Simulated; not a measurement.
Species: HS, charge 0, doublet. HS (SMILES [SH], doublet).
B3LYP-D3(BJ)/def2-TZVP minimum from the program:
```
S
H 1 1.3473
```
Charge 0, spin multiplicity 2.

Wanted: enthalpy of formation at 298 K (by atomisation, with harmonic B3LYP-D3(BJ) thermal terms and the atoms' measured values of the G2/97 table; no spin-orbit terms), in kcal/mol. UHF or UKS for unpaired electrons; spin-orbit terms are left out. CBS(X,Y): correlation extrapolated as X^-3, Hartree-Fock from the larger set (Q,5: extrapolated as (X+1)exp(-9√X)). A bracket is a step between two methods taken in the basis named. The functionals are non-relativistic, so their misses hold any scalar relativity. 'core' is core correlation in cc-pwCVTZ (1s frozen past Ne), 'X2C' scalar relativity in cc-pVTZ-DK, both at CCSD(T). Full CI freezes restricted core orbitals, also for open shells; the composite that ends in it estimates full CI at the basis-set limit. For partners of very few electrons the exact lower level stands in for a higher one.

Measured: 34.2 kcal/mol, 143.1 kJ/mol (G2/97 table in ASE (Curtiss et al.)); the calculations lack spin-orbit terms: that of the S atom would raise the computed values, and that of the ²Π radical would lower them by nearly as much.

Task: What does PBE/def2-TZVPD give here, and how do the other levels compare?

Result: PBE gives 33.1 kcal/mol, 1.1 kcal/mol below it. Errors of the others: r2SCAN/def2-TZVPD -1.6; PBE0/def2-TZVPD 0.3; wB97M-V/def2-TZVPD -1.7; CCSD(T)/CBS(cc-pV(Q+d)Z,cc-pV(5+d)Z) + core + X2C -0.6; CCSD(T)/CBS(cc-pV(Q+d)Z,cc-pV(5+d)Z) + [CCSDT(Q) - CCSD(T)]/cc-pV(5+d)Z + [FCI - CCSDT(Q)]/cc-pV(D+d)Z + core + X2C -0.7 kcal/mol. Nearer than PBE: PBE0/def2-TZVPD, CCSD(T)/CBS(cc-pV(Q+d)Z,cc-pV(5+d)Z) + core + X2C, CCSD(T)/CBS(cc-pV(Q+d)Z,cc-pV(5+d)Z) + [CCSDT(Q) - CCSD(T)]/cc-pV(5+d)Z + [FCI - CCSDT(Q)]/cc-pV(D+d)Z + core + X2C.
